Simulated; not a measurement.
# Al₂H (quartet): one geometry, many settings at distance Al1–Al2 = 2.099 Å

What do other methods and options give for Al₂H (quartet) at this geometry, and how long do they take?

The runs use an electronic-structure code, Gaussian basis; the settings change from run to run.

20 further runs of the same task are left out: 18 that didn't finish, 2 set aside as unsound or not needed.

## 1. The geometry

The geometry derives from a PBE0/def2-TZVP stationary point (not a proven minimum). One bond is set to the value named and the two fragments are kept rigid.

3 atoms, charge 0, spin multiplicity 4.

Atoms are counted from 1 here; the program's logs count them from 0.

Bond lengths: Al1–Al2 2.099 Å, Al1–H3 1.583 Å. Angles: Al2–Al1–H3 180.0°.

## 2. CASCI(3,4)/6-31G

File in.yaml:

```yaml
crystal:
  periodic: [false, false, false]
  atoms:
    - {symbol: Al, position_ang: [0.000000, 0.000000, 0.171918]}
    - {symbol: Al, position_ang: [0.000000, 0.000000, -1.927082]}
    - {symbol: H, position_ang: [0.000000, 0.000000, 1.755165]}
basis:
  gaussian: {orbitals: 6-31G}
magnetization: {spin_polarized: false, initial_magnetization: 3}
correlation: {active_space: {window: {electrons: 3, orbitals: 4}, fixed_orbitals: true}}
accuracy: high
scf: {lower_state_search: off}
```

The run is started by

```
$ dft run in.yaml --threads 1 --pin off --events-out ev --progress --plain --max-ram 2393MiB
```

Output:

```text
Functional definition: HF
  name "HF"
  cite "Fock, Z. Phys. 61, 126 (1930) doi:10.1007/BF01340294"
  parent pbe
  exchange = exact_x
  correlation = 0
these checks for a lower state are left out or cut short: stability, starts, cluster_reference, orbital_swaps, neighbouring_geometries, increment
571 factors; integrals over basis functions are off by at most 3.4e-9 eV
mean field evaluation 1: about -13176.5128 eV, gradient 6.1e0 eV
mean field evaluation 2: about -13176.5331 eV, gradient 6.2e0 eV
mean field evaluation 4: about -13177.4604 eV, gradient 1.2e0 eV
mean field evaluation 8: about -13177.5242 eV, gradient 7.9e-3 eV
mean field evaluation 16: about -13177.5242 eV, gradient 1.5e-8 eV
mean field -13177.52418586 eV, -484.2650817838 hartree, gradient 1.5e-8 eV, S^2 3.750000; 0 other end points of the search recorded, 0 dependent functions left out
reference -13177.52418586 eV, -484.2650817838 hartree; 15, 12 occupied and 13, 16 virtual orbitals, 571 factors
state -13177.52418586 eV, -484.2650817838 hartree
WARN: the results are in doubt because the space or a class takes a part of the degenerate orbitals at 2.1735 eV
Total energy: -13177.52418586 eV, -484.2650817838 hartree
In doubt: the space or a class takes a part of the degenerate orbitals at 2.1735 eV
Checks for a lower state left out: stability, starts, cluster_reference, orbital_swaps, neighbouring_geometries, increment
```

Run time: 0.27 s. Hardware: 1 thread of AMD EPYC 7B13, shared host.

From the report: 2 determinants; active occupations 1.00, 1.00, 1.00, 0.00. With so small a space the active step adds no correlation: the energy is the mean field's. The program marks this result as in doubt; its last lines say why.

## 3. NEVPT2(7,7)/def2-SVP

File in.yaml:

```yaml
crystal:
  periodic: [false, false, false]
  atoms:
    - {symbol: Al, position_ang: [0.000000, 0.000000, 0.171918]}
    - {symbol: Al, position_ang: [0.000000, 0.000000, -1.927082]}
    - {symbol: H, position_ang: [0.000000, 0.000000, 1.755165]}
basis:
  gaussian: {orbitals: def2-SVP}
magnetization: {spin_polarized: false, initial_magnetization: 3}
correlation: {method: sc_nevpt2, electrons: valence, active_space: {window: {electrons: 7, orbitals: 7}, states: [{multiplicity: 4, weights: [0.5, 1, 1]}, {multiplicity: 6, weights: [1]}]}}
output: {forces: true}
```

Same command.

Output, cut to the lines that bear on the results:

```text
Functional definition: HF
  name "HF"
  cite "Fock, Z. Phys. 61, 126 (1930) doi:10.1007/BF01340294"
  parent pbe
[...]
617 factors; integrals over basis functions are off by at most 1.2e-7 eV
[...]
mean field -13174.63094867 eV, -484.1587572782 hartree, gradient 2.3e-6 eV, S^2 3.750000; 0 other end points of the search recorded, 0 dependent functions left out
reference -13174.63094867 eV, -484.1587572782 hartree; 15, 12 occupied and 26, 29 virtual orbitals, 617 factors
state -13174.90320000 eV, -484.1687623300 hartree
state -13172.02867936 eV, -484.0631256446 hartree
state -13172.01646737 eV, -484.0626768623 hartree
state -13174.90320000 eV, -484.1687623300 hartree; corrected -13176.87555827 eV, -484.2412451595 hartree
state -13172.02867936 eV, -484.0631256446 hartree; corrected -13173.80951354 eV, -484.1285700937 hartree
state -13172.01646737 eV, -484.0626768623 hartree; corrected -13173.81172482 eV, -484.1286513569 hartree
state -13169.07974342 eV, -483.9547542479 hartree
state -13169.07974342 eV, -483.9547542479 hartree; corrected -13170.59023373 eV, -484.0102637427 hartree
[...]
Total energy: -13173.32835749 eV, -484.1108879352 hartree
Atom 0 at     0.000000     0.000000     0.171918 Å, force    -0.000000    -0.000000     6.790944 eV/Å
Atom 1 at     0.000000     0.000000    -1.927082 Å, force    -0.000000     0.000000    -6.683882 eV/Å
Atom 2 at     0.000000     0.000000     1.755165 Å, force     0.000000     0.000000    -0.107062 eV/Å
Dipole moment:     0.000000     0.000000    -0.062809 e Å
```

Wall time 2.8 s (1 thread of AMD EPYC 7B13, shared host).

From the report: 225 determinants; active occupations (of the averaged states) 1.99, 1.70, 1.00, 0.79, 0.66, 0.65, 0.21.

## 4. MRCISD+Q(relaxed)(5,8)/6-31G

File in.yaml:

```yaml
crystal:
  periodic: [false, false, false]
  atoms:
    - {symbol: Al, position_ang: [0.000000, 0.000000, 0.171918]}
    - {symbol: Al, position_ang: [0.000000, 0.000000, -1.927082]}
    - {symbol: H, position_ang: [0.000000, 0.000000, 1.755165]}
basis:
  gaussian: {orbitals: 6-31G}
magnetization: {spin_polarized: false, initial_magnetization: 3}
correlation: {method: fic_mrcisd_q_relaxed, electrons: outside_noble_gas, active_space: {window: {electrons: 5, orbitals: 8}}}
accuracy: high
```

The command is unchanged.

Output, cut to the lines that bear on the results:

```text
Functional definition: HF
  name "HF"
  cite "Fock, Z. Phys. 61, 126 (1930) doi:10.1007/BF01340294"
  parent pbe
[...]
571 factors; integrals over basis functions are off by at most 3.4e-9 eV
[...]
mean field -13177.52418586 eV, -484.2650817838 hartree, gradient 1.5e-8 eV, S^2 3.750000; 0 other end points of the search recorded, 0 dependent functions left out
reference -13177.52418586 eV, -484.2650817838 hartree; 15, 12 occupied and 13, 16 virtual orbitals, 571 factors
state -13178.38322364 eV, -484.2966508399 hartree
contracted CI cycle   1: correlation 0.00000000 eV, 0.0000000000 hartree, residual 5.53e0 eV
contracted CI cycle   2: correlation -0.85212578 eV, -0.0313150448 hartree, residual 1.25e0 eV
contracted CI cycle   3: correlation -0.90810855 eV, -0.0333723737 hartree, residual 4.97e-1 eV
[...]
contracted CI cycle   9: correlation -0.91875421 eV, -0.0337635946 hartree, residual 3.47e-3 eV
contracted CI cycle  10: correlation -0.91875469 eV, -0.0337636123 hartree, residual 1.39e-3 eV
contracted CI cycle  11: correlation -0.91875477 eV, -0.0337636150 hartree, residual 6.24e-4 eV
contracted CI cycle  12: correlation -0.91875478 eV, -0.0337636156 hartree, residual 3.10e-4 eV
contracted CI cycle  13: correlation -0.91875479 eV, -0.0337636157 hartree, residual 1.29e-4 eV
contracted CI cycle  14: correlation -0.91875479 eV, -0.0337636157 hartree, residual 5.11e-5 eV
contracted CI cycle  15: correlation -0.91875479 eV, -0.0337636157 hartree, residual 1.95e-5 eV
contracted CI cycle  16: correlation -0.91875479 eV, -0.0337636157 hartree, residual 8.31e-6 eV
contracted CI cycle  17: correlation -0.91875479 eV, -0.0337636157 hartree, residual 3.74e-6 eV
state -13178.38322364 eV, -484.2966508399 hartree; corrected -13179.33661397 eV, -484.3316872883 hartree
Total energy: -13179.33661397 eV, -484.3316872883 hartree
```

Wall time 2.9 s (1 thread of AMD EPYC 7B13, shared host).

From the report: 160 determinants; active occupations 1.96, 1.00, 0.99, 0.99, 0.03, 0.03, 0.02, 0.01.

## 5. CISDT/STO-3G

File in.yaml:

```yaml
crystal:
  periodic: [false, false, false]
  atoms:
    - {symbol: Al, position_ang: [0.000000, 0.000000, 0.171918]}
    - {symbol: Al, position_ang: [0.000000, 0.000000, -1.927082]}
    - {symbol: H, position_ang: [0.000000, 0.000000, 1.755165]}
basis:
  gaussian: {orbitals: STO-3G}
magnetization: {spin_polarized: false, initial_magnetization: 3}
hamiltonian: {pseudopotentials: {relativity: scalar}}
correlation: {active_space: {ras: {orbitals: [2, 3, 4], electrons: 7, max_holes: 3, max_particles: 3}, fixed_orbitals: true}}
```

The command is unchanged.

Output:

```text
Functional definition: HF
  name "HF"
  cite "Fock, Z. Phys. 61, 126 (1930) doi:10.1007/BF01340294"
  parent pbe
  exchange = exact_x
  correlation = 0
196 factors; integrals over basis functions are off by at most 6.2e-5 eV
mean field evaluation 1: about -13033.8634 eV, gradient 6.0e0 eV
mean field evaluation 2: about -13033.8690 eV, gradient 5.9e0 eV
mean field evaluation 4: about -13034.5938 eV, gradient 1.8e0 eV
mean field evaluation 8: about -13034.6985 eV, gradient 1.7e-1 eV
mean field evaluation 16: about -13034.6931 eV, gradient 1.2e-1 eV
mean field -13034.69880885 eV, -479.0163459892 hartree, gradient 5.9e-6 eV, S^2 3.750000; 2 other end points of the search recorded, 0 dependent functions left out
reference -13034.69880885 eV, -479.0163459892 hartree; 15, 12 occupied and 4, 7 virtual orbitals, 196 factors
state -13036.82812942 eV, -479.0945970765 hartree
Total energy: -13036.82812942 eV, -479.0945970765 hartree
Relativity: scalar
```

Run time: 0.39 s. Hardware: 1 thread of AMD EPYC 7B13, shared host.

From the report: 735 determinants.

## 6. CASCI(7,5)/6-31G

File in.yaml:

```yaml
crystal:
  periodic: [false, false, false]
  atoms:
    - {symbol: Al, position_ang: [0.000000, 0.000000, 0.171918]}
    - {symbol: Al, position_ang: [0.000000, 0.000000, -1.927082]}
    - {symbol: H, position_ang: [0.000000, 0.000000, 1.755165]}
basis:
  gaussian: {orbitals: 6-31G}
magnetization: {spin_polarized: false, initial_magnetization: 3}
correlation: {active_space: {window: {electrons: 7, orbitals: 5}, fixed_orbitals: true}}
```

Same command.

Output:

```text
Functional definition: HF
  name "HF"
  cite "Fock, Z. Phys. 61, 126 (1930) doi:10.1007/BF01340294"
  parent pbe
  exchange = exact_x
  correlation = 0
308 factors; integrals over basis functions are off by at most 1.3e-4 eV
mean field evaluation 1: about -13176.5152 eV, gradient 6.1e0 eV
mean field evaluation 2: about -13176.5338 eV, gradient 6.2e0 eV
mean field evaluation 4: about -13177.4602 eV, gradient 1.2e0 eV
mean field evaluation 8: about -13177.5240 eV, gradient 7.8e-3 eV
mean field -13177.52405708 eV, -484.2650770512 hartree, gradient 1.7e-6 eV, S^2 3.750000; 0 other end points of the search recorded, 0 dependent functions left out
reference -13177.52405708 eV, -484.2650770512 hartree; 15, 12 occupied and 13, 16 virtual orbitals, 308 factors
state -13177.52405708 eV, -484.2650770512 hartree
Total energy: -13177.52405708 eV, -484.2650770512 hartree
```

Wall time 0.18 s (1 thread of AMD EPYC 7B13, shared host).

From the report: 3 determinants; active occupations 2.00, 2.00, 1.00, 1.00, 1.00. With so small a space the active step adds no correlation: the energy is the mean field's.

## 7. CCSD(T) on UHF/STO-3G

File in.yaml:

```yaml
crystal:
  periodic: [false, false, false]
  atoms:
    - {symbol: Al, position_ang: [0.000000, 0.000000, 0.171918]}
    - {symbol: Al, position_ang: [0.000000, 0.000000, -1.927082]}
    - {symbol: H, position_ang: [0.000000, 0.000000, 1.755165]}
basis:
  gaussian: {orbitals: STO-3G}
magnetization: {spin_polarized: true, initial_magnetization: 3}
correlation: {method: ccsd_t, electrons: valence}
```

Launched as before.

Output, cut to the lines that bear on the results:

```text
Functional definition: HF
  name "HF"
  cite "Fock, Z. Phys. 61, 126 (1930) doi:10.1007/BF01340294"
  parent pbe
[...]
196 factors; integrals over basis functions are off by at most 6.2e-5 eV
[...]
mean field -13016.49874590 eV, -478.3475060121 hartree, gradient 2.1e-6 eV, S^2 3.759281; 3 other end points of the search recorded, 0 dependent functions left out
determinant -13016.49874590 eV, -478.3475060121 hartree, with singles and doubles -13018.54225740 eV, -478.4226036744 hartree
determinant -13013.71295133 eV, -478.2451299499 hartree, with singles and doubles -13014.86414562 eV, -478.2874355598 hartree
10 core orbitals not correlated: weight in the atoms' cores, before any rotation towards them, 0.999 or more for the frozen orbitals, at most 0.000 for the correlated occupied ones
reference -13016.49874590 eV, -478.3475060121 hartree; 5, 2 occupied and 4, 7 virtual orbitals, 196 factors
second order -1.45062728 eV of doubles, -0.00000000 eV of singles
cycle   1  -2.04332855 eV  change    1.8e-4 eV  update   4.3e-4
[...]
cycle   7  -2.04323666 eV  change   -6.6e-7 eV  update   1.1e-6
perturbative correction -0.03262685 eV, -0.0011990146 hartree
Total energy: -13018.57460941 eV, -478.4237925891 hartree
```

Wall time 0.33 s (1 thread of AMD EPYC 7B13, shared host).

From the report: ⟨S²⟩ of the determinant 3.759 (pure quartet: 3.75); correlation -2.0759 eV; T1 0.022; largest double amplitude 0.14.

## 8. BCCD/6-31G

Changes to in.yaml since step 7:

```diff
@@ -7,4 +7,5 @@
 basis:
-  gaussian: {orbitals: STO-3G}
+  gaussian: {orbitals: 6-31G}
 magnetization: {spin_polarized: true, initial_magnetization: 3}
-correlation: {method: ccsd_t, electrons: valence}
+hamiltonian: {xc: {name: r2SCAN}}
+correlation: {method: bccd, electrons: all, diis_vectors: 12}
```

Launched as before.

Output, cut to the lines that bear on the results:

```text
Functional definition: r2SCAN
  name "r2SCAN"
  cite "Furness, Kaplan, Ning, Perdew & Sun, J. Phys. Chem. Lett. 11, 8208 (2020) doi:10.1021/acs.jpclett.0c02405"
  cite "Furness, Kaplan, Ning, Perdew & Sun, J. Phys. Chem. Lett. 11, 9248 (2020) doi:10.1021/acs.jpclett.0c03077"
  parent r2scan
[...]
308 factors; integrals over basis functions are off by at most 1.3e-4 eV
[...]
mean field -13203.91142877 eV, -485.2347950745 hartree, gradient 5.3e-6 eV, S^2 3.754652; 0 other end points of the search recorded, 0 dependent functions left out
reference -13177.34752527 eV, -484.2585896267 hartree; 15, 12 occupied and 13, 16 virtual orbitals, 308 factors
second order -1.50904637 eV of doubles, -0.15102333 eV of singles
cycle   1  -1.93962888 eV  change   -2.8e-1 eV  update   5.8e-2
[...]
cycle   9  -2.09644434 eV  change    7.9e-6 eV  update   2.8e-5
Total energy: -13179.44396961 eV, -484.3356325352 hartree
```

It took 2 s on 1 thread of AMD EPYC 7B13, shared host.

From the report: ⟨S²⟩ of the determinant 3.755 (pure quartet: 3.75); correlation -2.0964 eV; largest double amplitude 0.08.

## 9. CASCI(5,5)/6-31G

File in.yaml:

```yaml
crystal:
  periodic: [false, false, false]
  atoms:
    - {symbol: Al, position_ang: [0.000000, 0.000000, 0.171918]}
    - {symbol: Al, position_ang: [0.000000, 0.000000, -1.927082]}
    - {symbol: H, position_ang: [0.000000, 0.000000, 1.755165]}
basis:
  gaussian: {orbitals: 6-31G}
magnetization: {spin_polarized: false, initial_magnetization: 3}
correlation: {active_space: {window: {electrons: 5, orbitals: 5}, fixed_orbitals: true, states: [{multiplicity: 4, weights: [0.5, 0.5, 0.5]}], root: 2}}
scf: {lower_state_search: light}
```

Same command.

Output:

```text
Functional definition: HF
  name "HF"
  cite "Fock, Z. Phys. 61, 126 (1930) doi:10.1007/BF01340294"
  parent pbe
  exchange = exact_x
  correlation = 0
538 factors; integrals over basis functions are off by at most 1.2e-7 eV
mean field evaluation 1: about -13176.5139 eV, gradient 6.1e0 eV
mean field evaluation 2: about -13176.5334 eV, gradient 6.2e0 eV
mean field evaluation 4: about -13177.4605 eV, gradient 1.2e0 eV
mean field evaluation 8: about -13177.5242 eV, gradient 7.9e-3 eV
mean field -13177.52418581 eV, -484.2650817817 hartree, gradient 1.9e-6 eV, S^2 3.750000; 0 other end points of the search recorded, 0 dependent functions left out
reference -13177.52418581 eV, -484.2650817817 hartree; 15, 12 occupied and 13, 16 virtual orbitals, 538 factors
state -13177.57660116 eV, -484.2670080103 hartree
state -13174.35910211 eV, -484.1487671012 hartree
state -13173.81610152 eV, -484.1288121975 hartree
WARN: the results are in doubt because the space or a class takes a part of the degenerate orbitals at 2.1735 eV
Total energy: -13173.81610152 eV, -484.1288121975 hartree
In doubt: the space or a class takes a part of the degenerate orbitals at 2.1735 eV
```

It took 0.27 s on 1 thread of AMD EPYC 7B13, shared host.

From the report: 8 determinants; active occupations (of the averaged states) 1.98, 1.01, 0.68, 0.67, 0.66. Mind the lines of doubt at the end of the log.

## 10. BCCD(T)/6-31G

File in.yaml:

```yaml
crystal:
  periodic: [false, false, false]
  atoms:
    - {symbol: Al, position_ang: [0.000000, 0.000000, 0.171918]}
    - {symbol: Al, position_ang: [0.000000, 0.000000, -1.927082]}
    - {symbol: H, position_ang: [0.000000, 0.000000, 1.755165]}
basis:
  gaussian: {orbitals: 6-31G}
magnetization: {spin_polarized: false, initial_magnetization: 3}
hamiltonian: {xc: {name: PBE}}
correlation: {method: bccd_t, electrons: outside_noble_gas}
scf: {lower_state_search: off}
```

The command is unchanged.

Output, cut to the lines that bear on the results:

```text
Functional definition: PBE
  name "PBE"
  cite "Perdew, Burke & Ernzerhof, Phys. Rev. Lett. 77, 3865 (1996) doi:10.1103/PhysRevLett.77.3865"
  parent pbe
[...]
308 factors; integrals over basis functions are off by at most 1.3e-4 eV
[...]
mean field -13197.88704855 eV, -485.0134031851 hartree, gradient 2.5e-7 eV, S^2 3.750000; 0 other end points of the search recorded, 0 dependent functions left out
10 core orbitals not correlated: weight in the atoms' cores, before any rotation towards them, 1.000 or more for the frozen orbitals, at most 0.000 for the correlated occupied ones
reference -13177.14799288 eV, -484.2512569465 hartree; 5, 2 occupied and 13, 16 virtual orbitals, 308 factors
second order -1.36181334 eV of doubles, -0.16538744 eV of singles
cycle   1  -1.84818411 eV  change   -3.2e-1 eV  update   5.8e-2
[...]
cycle  10  -1.99383847 eV  change   -4.7e-7 eV  update   5.9e-6
perturbative correction -0.04049113 eV, -0.0014880214 hartree
Total energy: -13179.18232247 eV, -484.3260171803 hartree
Checks for a lower state left out: stability, starts, cluster_reference, orbital_swaps, neighbouring_geometries, increment
```

Run time: 0.66 s. Hardware: 1 thread of AMD EPYC 7B13, shared host.

From the report: correlation -2.0343 eV; largest double amplitude 0.08.

## 11. All runs side by side

Where basis and cores are those of an earlier FCI/6-31G run (-13179.3320 eV), and the state is the same kind, the miss against it is given. † marks a result that the program doubts.

| level | correlated | functions | energy (eV) | from FCI (meV) | time |
| --- | --- | --- | --- | --- | --- |
| CASCI(3,4)/6-31G † |  | 28 | -13177.5242 | 1807.8 | 0.27 s |
| NEVPT2(7,7)/def2-SVP (mean of several states) | valence | 41 | -13173.3284 |  | 2.8 s |
| MRCISD+Q(relaxed)(5,8)/6-31G | outside noble gas | 28 | -13179.3366 | -4.6 | 2.9 s |
| CISDT/STO-3G (relativity set) | outside noble gas | 19 | -13036.8281 |  | 0.39 s |
| CASCI(7,5)/6-31G |  | 28 | -13177.5241 | 1807.9 | 0.18 s |
| CCSD(T) on UHF/STO-3G | valence | 19 | -13018.5746 |  | 0.33 s |
| BCCD/6-31G (on r2SCAN orbitals) | all | 28 | -13179.4440 |  | 2 s |
| CASCI(5,5)/6-31G (excited root 2 of an average) † |  | 28 | -13173.8161 |  | 0.27 s |
| BCCD(T)/6-31G (on PBE orbitals) | outside noble gas | 28 | -13179.1823 | 149.7 | 0.66 s |

## 12. Summary of results

```
quantity                                value
    runs                                    9
quickest             CASCI(7,5)/6-31G, 0.18 s
 slowest  MRCISD+Q(relaxed)(5,8)/6-31G, 2.9 s
```

**Reading.** Total energies in different bases, with other cores or another treatment of relativity can't be set against each other. MRCISD+Q(relaxed)(5,8)/6-31G took 16 times as long as CASCI(7,5)/6-31G; the jobs differ in more than the method. Among the correlated runs with a miss given, it spans -5 to +150 meV. Hartree-Fock, CASSCF and CASCI lack dynamic correlation by design. Cores frozen from Kohn-Sham orbitals shift the total energy.
